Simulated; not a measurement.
# BNH (quartet): trial inputs and their diagnosis at distance B1–H3 = 1.898 Å

3 inputs are run for BNH (quartet) as typed; the log has to tell whether the result can be used and what must change.

Computed with an electronic-structure code, Gaussian basis. Level: the settings change from run to run.

17 further runs of the same task are left out: 12 that didn't finish, 5 set aside as unsound or not needed.

### Step 1. What is computed

The geometry derives from a PBE0/def2-TZVP stationary point (not a proven minimum). One bond is set to the value named and the two fragments are kept rigid.

3 atoms, charge 0, spin multiplicity 4.

Atoms are counted from 1 here; the program's logs count them from 0.

Bond lengths: B1–N2 1.503 Å.

### Step 2. Try 1

File in.yaml:

```yaml
crystal:
  periodic: [false, false, false]
  atoms:
    - {symbol: B, position_ang: [0.000000, -0.206670, 0.756536]}
    - {symbol: N, position_ang: [0.000000, 0.065983, -0.721453]}
    - {symbol: H, position_ang: [0.000000, 1.299781, 1.911096]}
basis:
  gaussian: {orbitals: 6-31G}
magnetization: {spin_polarized: false, initial_magnetization: 3}
correlation: {method: sc_nevpt2, electrons: all, active_space: {window: {electrons: 13, orbitals: 8}}}
output: {forces: true}
```

Started as:

```bash
> dft run in.yaml --threads 1 --pin off --events-out ev --progress --plain --max-ram 2393MiB
```

Output:

```text
Functional definition: HF
  name "HF"
  cite "Fock, Z. Phys. 61, 126 (1930) doi:10.1007/BF01340294"
  parent pbe
  exchange = exact_x
  correlation = 0
290 factors; integrals over basis functions are off by at most 2.0e-4 eV
mean field evaluation 1: about -2160.1957 eV, gradient 1.1e1 eV
mean field evaluation 2: about -2160.1977 eV, gradient 1.1e1 eV
mean field evaluation 4: about -2161.3973 eV, gradient 3.3e0 eV
mean field evaluation 8: about -2162.0478 eV, gradient 6.2e-1 eV
mean field evaluation 16: about -2162.0693 eV, gradient 2.6e-6 eV
mean field evaluation 32: about -2160.4293 eV, gradient 1.6e0 eV
mean field evaluation 64: about -2161.1592 eV, gradient 3.7e0 eV
mean field evaluation 96: about -2160.4926 eV, gradient 3.1e-3 eV
mean field -2162.06933124 eV, -79.4545824199 hartree, gradient 2.7e-6 eV, S^2 3.750000; 9 other end points of the search recorded, 0 dependent functions left out
reference -2162.06933124 eV, -79.4545824199 hartree; 8, 5 occupied and 12, 15 virtual orbitals, 290 factors
state -2162.07402372 eV, -79.4547548653 hartree
state -2162.07402372 eV, -79.4547548653 hartree; corrected -2163.79505198 eV, -79.5180014874 hartree
the calculation of the forces begins
Error: an active orbital is full or empty, and SC-NEVPT2 has no forces then: leave it out of the active space
```

Run time: 0.42 s. Hardware: 1 thread of Arm Neoverse V1, shared host.

What is wrong: The run stopped with an error. It says: «an active orbital is full or empty, and SC-NEVPT2 has no forces then: leave it out of the active space». Cure: drop the forces, or choose an active space whose orbitals are all partly filled.

### Step 3. Try 2

File in.yaml:

```yaml
crystal:
  periodic: [false, false, false]
  atoms:
    - {symbol: B, position_ang: [0.000000, -0.206670, 0.756536]}
    - {symbol: N, position_ang: [0.000000, 0.065983, -0.721453]}
    - {symbol: H, position_ang: [0.000000, 1.299781, 1.911096]}
basis:
  gaussian: {orbitals: 6-31G}
magnetization: {spin_polarized: false, initial_magnetization: 3}
correlation: {method: ccsd_t, frozen_orbitals: {B: 9}}
```

The command is unchanged.

Output:

```text
Functional definition: HF
  name "HF"
  cite "Fock, Z. Phys. 61, 126 (1930) doi:10.1007/BF01340294"
  parent pbe
  exchange = exact_x
  correlation = 0
Error: "frozen_orbitals" has no count for N
```

Run time: 0.03 s. Hardware: 1 thread of Arm Neoverse V1, shared host.

**Diagnosis.** The run was refused. The frozen-orbital counts are incomplete or too large. Fix: leave frozen_orbitals out, or give each element a count that its core has.

### Step 4. Try 3

File in.yaml:

```yaml
crystal:
  periodic: [false, false, false]
  atoms:
    - {symbol: B, position_ang: [0.000000, -0.390544, 1.429626]}
    - {symbol: N, position_ang: [0.000000, 0.124688, -1.363330]}
    - {symbol: H, position_ang: [0.000000, 2.456196, 3.611398]}
basis:
  gaussian: {orbitals: 6-31G}
magnetization: {spin_polarized: false, initial_magnetization: 3}
correlation: {active_space: {window: {electrons: 3, orbitals: 4}, states: [{multiplicity: 4, weights: [1, 0.5, 1, 1]}], root: 3}}
scf: {lower_state_search: full}
```

Same command.

Output (excerpt; [...] marks lines left out):

```text
Functional definition: HF
  name "HF"
  cite "Fock, Z. Phys. 61, 126 (1930) doi:10.1007/BF01340294"
  parent pbe
[...]
442 factors; integrals over basis functions are off by at most 6.7e-8 eV
[...]
mean field -2157.67719331 eV, -79.2931743282 hartree, gradient 2.9e-6 eV, S^2 3.750000; 20 other end points of the search recorded, 0 dependent functions left out
reference -2157.67719331 eV, -79.2931743282 hartree; 8, 5 occupied and 12, 15 virtual orbitals, 442 factors
state -2156.04935654 eV, -79.2333524300 hartree
state -2155.40862213 eV, -79.2098058747 hartree
state -2155.30598877 eV, -79.2060341684 hartree
state -2147.92193139 eV, -78.9346750647 hartree
Total energy: -2147.92193139 eV, -78.9346750647 hartree
```

Wall time 1.1 s (1 thread of Arm Neoverse V1, shared host).

Diagnosis: The run converged, which proves nothing about the input. The coordinates are scaled by the bohr-ångström factor. The shortest distance is 2.84 Å, against 1.50 Å in the geometry of step 1. Its energy belongs to another geometry. To mend it, restore the coordinates in ångström.

### Step 5. How the runs ended

```
try                  level                ended                                                                                                   cause    time
  1     NEVPT2(13,8)/6-31G  stopped by an error  an active orbital is full or empty, and SC-NEVPT2 has no forces then: leave it out of the active space  0.42 s
  2  CCSD(T) on ROHF/6-31G              refused                                                   the frozen-orbital counts are incomplete or too large  0.03 s
  3      CASSCF(3,4)/6-31G            converged                                                  the coordinates are scaled by the bohr-ångström factor   1.1 s
```

1 stopped by an error, 1 refused, 1 converged. The input that converges on a wrong geometry or spin is the dangerous one: no error points at it, so geometry and ⟨S²⟩ have to be checked.
